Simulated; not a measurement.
# NHO (triplet): PBE, BLYP, r2SCAN, B97M-V, PBE0, B3LYP over vertical spin and charge gaps, def2-QZVPP

How well do these functionals follow the top wave-function level for NHO (triplet) over vertical spin and charge gaps?

Computed with an electronic-structure code, Gaussian basis. Level: def2-QZVPP, all electrons in the functionals.

The runs, in order: PBE, BLYP, r2SCAN, B97M-V, PBE0, B3LYP, at charge 0, triplet; charge 0, singlet; charge 0, quintet; charge 1, doublet; charge 1, quartet.

2 further runs of the same task are left out: 2 set aside as unsound or not needed.

**1. The geometry**

The geometry is a PBE0/def2-TZVP stationary point (not a proven minimum).

3 atoms, charge 0, spin multiplicity 3.

Atoms are counted from 1 here; the program's logs count them from 0.

Bond lengths: N1–O2 1.310 Å, O2–H3 0.972 Å. Angles: N1–O2–H3 109.0°.

No dispersion term is added; B97M-V holds VV10 nonlocal correlation. B3LYP takes the VWN-RPA correlation.

The geometry shown and the zero of energy belong to the point charge 0, triplet. The yardstick, UCCSD(T), and other wave-function levels (R restricted, U unrestricted, valence and pair active spaces) come from earlier runs.

**2. PBE, charge 0, triplet**

The input, in.yaml:

```yaml
crystal:
  periodic: [false, false, false]
  atoms:
    - {symbol: N, position_ang: [0.000000, -0.059009, 0.726911]}
    - {symbol: O, position_ang: [0.000000, 0.100344, -0.573400]}
    - {symbol: H, position_ang: [0.000000, -0.772778, -0.999631]}
basis:
  gaussian: {orbitals: "def2-QZVPP.json"}
magnetization: {spin_polarized: true, initial_magnetization: 2}
hamiltonian: {xc: {name: PBE}}
output: {orbitals: {seedname: orbitals}}
```

The run is started by

```sh
$ dft run in.yaml --threads 1 --pin off --events-out ev --progress --plain --max-ram 2393MiB
```

Log, shortened:

```text
Functional definition: PBE
  name "PBE"
  cite "Perdew, Burke & Ernzerhof, Phys. Rev. Lett. 77, 3865 (1996) doi:10.1103/PhysRevLett.77.3865"
  parent pbe
[...]
415 factors; their error is unknown
[...]
mean field -3547.46018131 eV, -130.3667571082 hartree, gradient 1.7e-5 eV, S^2 2.004968; 0 other end points of the search recorded, 0 dependent functions left out
reference -3547.46021096 eV, -130.3667581978 hartree; 9, 7 occupied and 135, 137 virtual orbitals, 415 factors
Total energy: -3547.46021096 eV, -130.3667581978 hartree
```

Run time: 2.1 s. Hardware: 1 thread of Arm Neoverse V1, shared host.

From the report: ⟨S²⟩ of the determinant 2.005 (pure triplet: 2.00).

**3. PBE, charge 0, singlet**

in.yaml: that of step 2 with these lines changed.

```diff
@@ -8,3 +8,3 @@
   gaussian: {orbitals: "def2-QZVPP.json"}
-magnetization: {spin_polarized: true, initial_magnetization: 2}
+magnetization: {spin_polarized: true, initial_magnetization: 0}
 hamiltonian: {xc: {name: PBE}}
```

Launched as before.

Log, shortened:

```text
Functional definition: PBE
  name "PBE"
  cite "Perdew, Burke & Ernzerhof, Phys. Rev. Lett. 77, 3865 (1996) doi:10.1103/PhysRevLett.77.3865"
  parent pbe
[...]
415 factors; their error is unknown
[...]
mean field -3547.18093751 eV, -130.3564950879 hartree, gradient 9.5e-6 eV, S^2 0.882873; 8 other end points of the search recorded, 0 dependent functions left out
reference -3547.18096552 eV, -130.3564961172 hartree; 8, 8 occupied and 136, 136 virtual orbitals, 415 factors
Total energy: -3547.18096552 eV, -130.3564961172 hartree
```

It took 13 s on 1 thread of Arm Neoverse V1, shared host.

From the report: ⟨S²⟩ of the determinant 0.883 (pure singlet: 0.00). The determinant is far from a pure spin state, so its energy mixes those of several spin states (harmless only where they are near-degenerate, as at dissociation).

From charge 0, triplet: +26.9 kJ/mol.

**4. PBE, charge 0, quintet**

in.yaml: that of step 3 with these lines changed.

```diff
@@ -8,3 +8,3 @@
   gaussian: {orbitals: "def2-QZVPP.json"}
-magnetization: {spin_polarized: true, initial_magnetization: 0}
+magnetization: {spin_polarized: true, initial_magnetization: 4}
 hamiltonian: {xc: {name: PBE}}
```

Same command.

Log, shortened:

```text
Functional definition: PBE
  name "PBE"
  cite "Perdew, Burke & Ernzerhof, Phys. Rev. Lett. 77, 3865 (1996) doi:10.1103/PhysRevLett.77.3865"
  parent pbe
[...]
415 factors; their error is unknown
[...]
mean field -3537.79720915 eV, -130.0116494313 hartree, gradient 3.0e-6 eV, S^2 6.004543; 10 other end points of the search recorded, 0 dependent functions left out
reference -3537.79723907 eV, -130.0116505306 hartree; 10, 6 occupied and 134, 138 virtual orbitals, 415 factors
Total energy: -3537.79723907 eV, -130.0116505306 hartree
```

Wall time 19 s (1 thread of Arm Neoverse V1, shared host).

From the report: ⟨S²⟩ of the determinant 6.005 (pure quintet: 6.00).

From charge 0, triplet: +932.3 kJ/mol.

**5. PBE, charge 1, doublet**

in.yaml: that of step 4 with these lines changed.

```diff
@@ -8,3 +8,4 @@
   gaussian: {orbitals: "def2-QZVPP.json"}
-magnetization: {spin_polarized: true, initial_magnetization: 4}
+total_charge: 1
+magnetization: {spin_polarized: true, initial_magnetization: 1}
 hamiltonian: {xc: {name: PBE}}
```

Launched as before.

Log, shortened:

```text
Functional definition: PBE
  name "PBE"
  cite "Perdew, Burke & Ernzerhof, Phys. Rev. Lett. 77, 3865 (1996) doi:10.1103/PhysRevLett.77.3865"
  parent pbe
[...]
415 factors; their error is unknown
[...]
mean field -3537.23173419 eV, -129.9908686097 hartree, gradient 8.3e-6 eV, S^2 0.757184; 3 other end points of the search recorded, 0 dependent functions left out
reference -3537.23175609 eV, -129.9908694146 hartree; 8, 7 occupied and 136, 137 virtual orbitals, 415 factors
Total energy: -3537.23175609 eV, -129.9908694146 hartree
```

It took 4.2 s on 1 thread of Arm Neoverse V1, shared host.

From the report: ⟨S²⟩ of the determinant 0.757 (pure doublet: 0.75).

From charge 0, triplet: +986.9 kJ/mol.

**6. PBE, charge 1, quartet**

in.yaml: that of step 5 with these lines changed.

```diff
@@ -9,3 +9,3 @@
 total_charge: 1
-magnetization: {spin_polarized: true, initial_magnetization: 1}
+magnetization: {spin_polarized: true, initial_magnetization: 3}
 hamiltonian: {xc: {name: PBE}}
```

The command is unchanged.

Log, shortened:

```text
Functional definition: PBE
  name "PBE"
  cite "Perdew, Burke & Ernzerhof, Phys. Rev. Lett. 77, 3865 (1996) doi:10.1103/PhysRevLett.77.3865"
  parent pbe
[...]
415 factors; their error is unknown
[...]
mean field -3532.95029464 eV, -129.8335286083 hartree, gradient 2.0e-6 eV, S^2 3.754477; 4 other end points of the search recorded, 0 dependent functions left out
reference -3532.95031853 eV, -129.8335294863 hartree; 9, 6 occupied and 135, 138 virtual orbitals, 415 factors
Total energy: -3532.95031853 eV, -129.8335294863 hartree
```

It took 4.9 s on 1 thread of Arm Neoverse V1, shared host.

From the report: ⟨S²⟩ of the determinant 3.754 (pure quartet: 3.75).

From charge 0, triplet: +1400.0 kJ/mol.

**7. BLYP, charge 0, triplet**

in.yaml: that of step 6 with these lines changed.

```diff
@@ -8,5 +8,3 @@
   gaussian: {orbitals: "def2-QZVPP.json"}
-total_charge: 1
-magnetization: {spin_polarized: true, initial_magnetization: 3}
-hamiltonian: {xc: {name: PBE}}
-output: {orbitals: {seedname: orbitals}}
+magnetization: {spin_polarized: true, initial_magnetization: 2}
+hamiltonian: {xc: {name: BLYP}}
```

The command is unchanged.

Log, shortened:

```text
Functional definition: BLYP
  name "BLYP"
  cite "Becke, Phys. Rev. A 38, 3098 (1988) doi:10.1103/PhysRevA.38.3098"
  cite "Lee, Yang & Parr, Phys. Rev. B 37, 785 (1988) doi:10.1103/PhysRevB.37.785"
[...]
415 factors; their error is unknown
[...]
mean field -3550.77889936 eV, -130.4887177470 hartree, gradient 1.7e-5 eV, S^2 2.005129; 0 other end points of the search recorded, 0 dependent functions left out
reference -3550.77914159 eV, -130.4887266490 hartree; 9, 7 occupied and 135, 137 virtual orbitals, 415 factors
Total energy: -3550.77914159 eV, -130.4887266490 hartree
```

It took 2.2 s on 1 thread of Arm Neoverse V1, shared host.

From the report: ⟨S²⟩ of the determinant 2.005 (pure triplet: 2.00).

**8. BLYP, charge 0, singlet**

in.yaml: that of step 7 with these lines changed.

```diff
@@ -8,3 +8,3 @@
   gaussian: {orbitals: "def2-QZVPP.json"}
-magnetization: {spin_polarized: true, initial_magnetization: 2}
+magnetization: {spin_polarized: true, initial_magnetization: 0}
 hamiltonian: {xc: {name: BLYP}}
```

The command is unchanged.

Log, shortened:

```text
Functional definition: BLYP
  name "BLYP"
  cite "Becke, Phys. Rev. A 38, 3098 (1988) doi:10.1103/PhysRevA.38.3098"
  cite "Lee, Yang & Parr, Phys. Rev. B 37, 785 (1988) doi:10.1103/PhysRevB.37.785"
[...]
415 factors; their error is unknown
[...]
mean field -3550.53140879 eV, -130.4796226364 hartree, gradient 1.5e-5 eV, S^2 0.869895; 8 other end points of the search recorded, 0 dependent functions left out
reference -3550.53164500 eV, -130.4796313169 hartree; 8, 8 occupied and 136, 136 virtual orbitals, 415 factors
Total energy: -3550.53164500 eV, -130.4796313169 hartree
```

It took 14 s on 1 thread of Arm Neoverse V1, shared host.

From the report: ⟨S²⟩ of the determinant 0.870 (pure singlet: 0.00). The determinant is far from a pure spin state, so its energy mixes those of several spin states (harmless only where they are near-degenerate, as at dissociation).

From charge 0, triplet: +23.9 kJ/mol.

**9. BLYP, charge 0, quintet**

in.yaml: that of step 8 with these lines changed.

```diff
@@ -8,3 +8,3 @@
   gaussian: {orbitals: "def2-QZVPP.json"}
-magnetization: {spin_polarized: true, initial_magnetization: 0}
+magnetization: {spin_polarized: true, initial_magnetization: 4}
 hamiltonian: {xc: {name: BLYP}}
```

Same command.

Log, shortened:

```text
Functional definition: BLYP
  name "BLYP"
  cite "Becke, Phys. Rev. A 38, 3098 (1988) doi:10.1103/PhysRevA.38.3098"
  cite "Lee, Yang & Parr, Phys. Rev. B 37, 785 (1988) doi:10.1103/PhysRevB.37.785"
[...]
415 factors; their error is unknown
[...]
mean field -3541.07651159 eV, -130.1321615732 hartree, gradient 1.5e-5 eV, S^2 6.004903; 9 other end points of the search recorded, 0 dependent functions left out
reference -3541.07675097 eV, -130.1321703702 hartree; 10, 6 occupied and 134, 138 virtual orbitals, 415 factors
Total energy: -3541.07675097 eV, -130.1321703702 hartree
```

It took 14 s on 1 thread of Arm Neoverse V1, shared host.

From the report: ⟨S²⟩ of the determinant 6.005 (pure quintet: 6.00).

From charge 0, triplet: +936.1 kJ/mol.

**10. BLYP, charge 1, doublet**

in.yaml: that of step 9 with these lines changed.

```diff
@@ -8,3 +8,4 @@
   gaussian: {orbitals: "def2-QZVPP.json"}
-magnetization: {spin_polarized: true, initial_magnetization: 4}
+total_charge: 1
+magnetization: {spin_polarized: true, initial_magnetization: 1}
 hamiltonian: {xc: {name: BLYP}}
```

The command is unchanged.

Log, shortened:

```text
Functional definition: BLYP
  name "BLYP"
  cite "Becke, Phys. Rev. A 38, 3098 (1988) doi:10.1103/PhysRevA.38.3098"
  cite "Lee, Yang & Parr, Phys. Rev. B 37, 785 (1988) doi:10.1103/PhysRevB.37.785"
[...]
415 factors; their error is unknown
[...]
mean field -3540.63013204 eV, -130.1157574271 hartree, gradient 2.0e-5 eV, S^2 0.756477; 3 other end points of the search recorded, 0 dependent functions left out
reference -3540.63032306 eV, -130.1157644471 hartree; 8, 7 occupied and 136, 137 virtual orbitals, 415 factors
Total energy: -3540.63032306 eV, -130.1157644471 hartree
```

Run time: 4.7 s. Hardware: 1 thread of Arm Neoverse V1, shared host.

From the report: ⟨S²⟩ of the determinant 0.756 (pure doublet: 0.75).

From charge 0, triplet: +979.2 kJ/mol.

**11. BLYP, charge 1, quartet**

in.yaml: that of step 10 with these lines changed.

```diff
@@ -9,3 +9,3 @@
 total_charge: 1
-magnetization: {spin_polarized: true, initial_magnetization: 1}
+magnetization: {spin_polarized: true, initial_magnetization: 3}
 hamiltonian: {xc: {name: BLYP}}
```

Launched as before.

Log, shortened:

```text
Functional definition: BLYP
  name "BLYP"
  cite "Becke, Phys. Rev. A 38, 3098 (1988) doi:10.1103/PhysRevA.38.3098"
  cite "Lee, Yang & Parr, Phys. Rev. B 37, 785 (1988) doi:10.1103/PhysRevB.37.785"
[...]
415 factors; their error is unknown
[...]
mean field -3536.26316146 eV, -129.9552742184 hartree, gradient 2.5e-6 eV, S^2 3.754532; 4 other end points of the search recorded, 0 dependent functions left out
reference -3536.26335650 eV, -129.9552813861 hartree; 9, 6 occupied and 135, 138 virtual orbitals, 415 factors
Total energy: -3536.26335650 eV, -129.9552813861 hartree
```

Wall time 6.5 s (1 thread of Arm Neoverse V1, shared host).

From the report: ⟨S²⟩ of the determinant 3.755 (pure quartet: 3.75).

From charge 0, triplet: +1400.6 kJ/mol.

**12. r2SCAN, charge 0, triplet**

in.yaml: that of step 11 with these lines changed.

```diff
@@ -8,4 +8,3 @@
   gaussian: {orbitals: "def2-QZVPP.json"}
-total_charge: 1
-magnetization: {spin_polarized: true, initial_magnetization: 3}
-hamiltonian: {xc: {name: BLYP}}
+magnetization: {spin_polarized: true, initial_magnetization: 2}
+hamiltonian: {xc: {name: r2SCAN}}
```

The command is unchanged.

Log, shortened:

```text
Functional definition: r2SCAN
  name "r2SCAN"
  cite "Furness, Kaplan, Ning, Perdew & Sun, J. Phys. Chem. Lett. 11, 8208 (2020) doi:10.1021/acs.jpclett.0c02405"
  cite "Furness, Kaplan, Ning, Perdew & Sun, J. Phys. Chem. Lett. 11, 9248 (2020) doi:10.1021/acs.jpclett.0c03077"
  parent r2scan
[...]
415 factors; their error is unknown
[...]
mean field -3549.50502591 eV, -130.4419037613 hartree, gradient 5.2e-5 eV, S^2 2.010342; 0 other end points of the search recorded, 0 dependent functions left out
reference -3549.50503465 eV, -130.4419040825 hartree; 9, 7 occupied and 135, 137 virtual orbitals, 415 factors
Total energy: -3549.50503465 eV, -130.4419040825 hartree
```

Wall time 4.2 s (1 thread of Arm Neoverse V1, shared host).

From the report: ⟨S²⟩ of the determinant 2.010 (pure triplet: 2.00).

**13. r2SCAN, charge 0, singlet**

in.yaml: that of step 12 with these lines changed.

```diff
@@ -8,3 +8,3 @@
   gaussian: {orbitals: "def2-QZVPP.json"}
-magnetization: {spin_polarized: true, initial_magnetization: 2}
+magnetization: {spin_polarized: true, initial_magnetization: 0}
 hamiltonian: {xc: {name: r2SCAN}}
```

The command is unchanged.

Log, shortened:

```text
Functional definition: r2SCAN
  name "r2SCAN"
  cite "Furness, Kaplan, Ning, Perdew & Sun, J. Phys. Chem. Lett. 11, 8208 (2020) doi:10.1021/acs.jpclett.0c02405"
  cite "Furness, Kaplan, Ning, Perdew & Sun, J. Phys. Chem. Lett. 11, 9248 (2020) doi:10.1021/acs.jpclett.0c03077"
  parent r2scan
[...]
415 factors; their error is unknown
[...]
mean field -3549.13110337 eV, -130.4281623615 hartree, gradient 5.0e-6 eV, S^2 0.927859; 8 other end points of the search recorded, 0 dependent functions left out
reference -3549.13111201 eV, -130.4281626790 hartree; 8, 8 occupied and 136, 136 virtual orbitals, 415 factors
Total energy: -3549.13111201 eV, -130.4281626790 hartree
```

Run time: 29 s. Hardware: 1 thread of Arm Neoverse V1, shared host.

From the report: ⟨S²⟩ of the determinant 0.928 (pure singlet: 0.00). The determinant is far from a pure spin state, so its energy mixes those of several spin states (harmless only where they are near-degenerate, as at dissociation).

From charge 0, triplet: +36.1 kJ/mol.

**14. r2SCAN, charge 0, quintet**

in.yaml: that of step 13 with these lines changed.

```diff
@@ -8,3 +8,3 @@
   gaussian: {orbitals: "def2-QZVPP.json"}
-magnetization: {spin_polarized: true, initial_magnetization: 0}
+magnetization: {spin_polarized: true, initial_magnetization: 4}
 hamiltonian: {xc: {name: r2SCAN}}
```

The command is unchanged.

Log, shortened:

```text
Functional definition: r2SCAN
  name "r2SCAN"
  cite "Furness, Kaplan, Ning, Perdew & Sun, J. Phys. Chem. Lett. 11, 8208 (2020) doi:10.1021/acs.jpclett.0c02405"
  cite "Furness, Kaplan, Ning, Perdew & Sun, J. Phys. Chem. Lett. 11, 9248 (2020) doi:10.1021/acs.jpclett.0c03077"
  parent r2scan
[...]
415 factors; their error is unknown
[...]
mean field -3539.98839074 eV, -130.0921738693 hartree, gradient 7.3e-6 eV, S^2 6.013960; 4 other end points of the search recorded, 0 dependent functions left out
reference -3539.98840109 eV, -130.0921742496 hartree; 10, 6 occupied and 134, 138 virtual orbitals, 415 factors
Total energy: -3539.98840109 eV, -130.0921742496 hartree
```

Wall time 17 s (1 thread of Arm Neoverse V1, shared host).

From the report: ⟨S²⟩ of the determinant 6.014 (pure quintet: 6.00).

From charge 0, triplet: +918.2 kJ/mol.

**15. r2SCAN, charge 1, doublet**

in.yaml: that of step 14 with these lines changed.

```diff
@@ -8,3 +8,4 @@
   gaussian: {orbitals: "def2-QZVPP.json"}
-magnetization: {spin_polarized: true, initial_magnetization: 4}
+total_charge: 1
+magnetization: {spin_polarized: true, initial_magnetization: 1}
 hamiltonian: {xc: {name: r2SCAN}}
```

Same command.

Log, shortened:

```text
Functional definition: r2SCAN
  name "r2SCAN"
  cite "Furness, Kaplan, Ning, Perdew & Sun, J. Phys. Chem. Lett. 11, 8208 (2020) doi:10.1021/acs.jpclett.0c02405"
  cite "Furness, Kaplan, Ning, Perdew & Sun, J. Phys. Chem. Lett. 11, 9248 (2020) doi:10.1021/acs.jpclett.0c03077"
  parent r2scan
[...]
415 factors; their error is unknown
[...]
mean field -3538.99983344 eV, -130.0558450587 hartree, gradient 4.4e-5 eV, S^2 0.761503; 0 other end points of the search recorded, 0 dependent functions left out
reference -3538.99983994 eV, -130.0558452975 hartree; 8, 7 occupied and 136, 137 virtual orbitals, 415 factors
Total energy: -3538.99983994 eV, -130.0558452975 hartree
```

It took 5.5 s on 1 thread of Arm Neoverse V1, shared host.

From the report: ⟨S²⟩ of the determinant 0.762 (pure doublet: 0.75).

From charge 0, triplet: +1013.6 kJ/mol.

**16. r2SCAN, charge 1, quartet**

in.yaml: that of step 15 with these lines changed.

```diff
@@ -9,3 +9,3 @@
 total_charge: 1
-magnetization: {spin_polarized: true, initial_magnetization: 1}
+magnetization: {spin_polarized: true, initial_magnetization: 3}
 hamiltonian: {xc: {name: r2SCAN}}
```

Same command.

Log, shortened:

```text
Functional definition: r2SCAN
  name "r2SCAN"
  cite "Furness, Kaplan, Ning, Perdew & Sun, J. Phys. Chem. Lett. 11, 8208 (2020) doi:10.1021/acs.jpclett.0c02405"
  cite "Furness, Kaplan, Ning, Perdew & Sun, J. Phys. Chem. Lett. 11, 9248 (2020) doi:10.1021/acs.jpclett.0c03077"
  parent r2scan
[...]
415 factors; their error is unknown
[...]
mean field -3535.13237822 eV, -129.9137187009 hartree, gradient 5.7e-6 eV, S^2 3.759022; 4 other end points of the search recorded, 0 dependent functions left out
reference -3535.13238533 eV, -129.9137189621 hartree; 9, 6 occupied and 135, 138 virtual orbitals, 415 factors
Total energy: -3535.13238533 eV, -129.9137189621 hartree
```

It took 14 s on 1 thread of Arm Neoverse V1, shared host.

From the report: ⟨S²⟩ of the determinant 3.759 (pure quartet: 3.75).

From charge 0, triplet: +1386.7 kJ/mol.

**17. B97M-V, charge 0, triplet**

in.yaml: that of step 16 with these lines changed.

```diff
@@ -8,4 +8,3 @@
   gaussian: {orbitals: "def2-QZVPP.json"}
-total_charge: 1
-magnetization: {spin_polarized: true, initial_magnetization: 3}
-hamiltonian: {xc: {name: r2SCAN}}
+magnetization: {spin_polarized: true, initial_magnetization: 2}
+hamiltonian: {xc: {name: B97M-V}}
```

Launched as before.

Log, shortened:

```text
Functional definition: B97M-V
  name "B97M-V"
  cite "Mardirossian & Head-Gordon, J. Chem. Phys. 142, 074111 (2015) doi:10.1063/1.4907719"
  cite "Becke, J. Chem. Phys. 107, 8554 (1997) doi:10.1063/1.475007"
  cite "Vydrov & Van Voorhis, J. Chem. Phys. 133, 244103 (2010) doi:10.1063/1.3521275"
  # Of w^i u^j: cxij and so on, Table III.
[...]
  gx(w, u) = cx00 + cx01*u + cx02*u^2 + (cx10 + cx11*u)*w
[...]
  gos(w, u) = cos00 + cos01*u + cos03*u^3 + cos10*w + cos32*w^3*u^2
[...]
      + integral(e_c_pw_mod_opposite_spin*gos(b97_w_opposite, b97_u_opposite)) + vv10(b, c)
415 factors; their error is unknown
[...]
mean field -3550.16822306 eV, -130.4662758071 hartree, gradient 2.4e-5 eV, S^2 2.009484; 0 other end points of the search recorded, 0 dependent functions left out
reference -3550.16826190 eV, -130.4662772343 hartree; 9, 7 occupied and 135, 137 virtual orbitals, 415 factors
Total energy: -3550.16826190 eV, -130.4662772343 hartree
```

Wall time 8 s (1 thread of Arm Neoverse V1, shared host).

From the report: ⟨S²⟩ of the determinant 2.009 (pure triplet: 2.00).

**18. B97M-V, charge 0, singlet**

in.yaml: that of step 17 with these lines changed.

```diff
@@ -8,3 +8,3 @@
   gaussian: {orbitals: "def2-QZVPP.json"}
-magnetization: {spin_polarized: true, initial_magnetization: 2}
+magnetization: {spin_polarized: true, initial_magnetization: 0}
 hamiltonian: {xc: {name: B97M-V}}
```

Launched as before.

Log, shortened:

```text
Functional definition: B97M-V
  name "B97M-V"
  cite "Mardirossian & Head-Gordon, J. Chem. Phys. 142, 074111 (2015) doi:10.1063/1.4907719"
  cite "Becke, J. Chem. Phys. 107, 8554 (1997) doi:10.1063/1.475007"
  cite "Vydrov & Van Voorhis, J. Chem. Phys. 133, 244103 (2010) doi:10.1063/1.3521275"
  # Of w^i u^j: cxij and so on, Table III.
[...]
  gx(w, u) = cx00 + cx01*u + cx02*u^2 + (cx10 + cx11*u)*w
[...]
  gos(w, u) = cos00 + cos01*u + cos03*u^3 + cos10*w + cos32*w^3*u^2
[...]
      + integral(e_c_pw_mod_opposite_spin*gos(b97_w_opposite, b97_u_opposite)) + vv10(b, c)
415 factors; their error is unknown
[...]
mean field -3549.73287418 eV, -130.4502770306 hartree, gradient 7.2e-6 eV, S^2 0.858704; 8 other end points of the search recorded, 0 dependent functions left out
reference -3549.73291246 eV, -130.4502784376 hartree; 8, 8 occupied and 136, 136 virtual orbitals, 415 factors
Total energy: -3549.73291246 eV, -130.4502784376 hartree
```

It took 47 s on 1 thread of Arm Neoverse V1, shared host; peak memory 0.26 GiB.

From the report: ⟨S²⟩ of the determinant 0.859 (pure singlet: 0.00). The determinant is far from a pure spin state, so its energy mixes those of several spin states (harmless only where they are near-degenerate, as at dissociation).

From charge 0, triplet: +42.0 kJ/mol.

(Continued in part 2 of 2.)
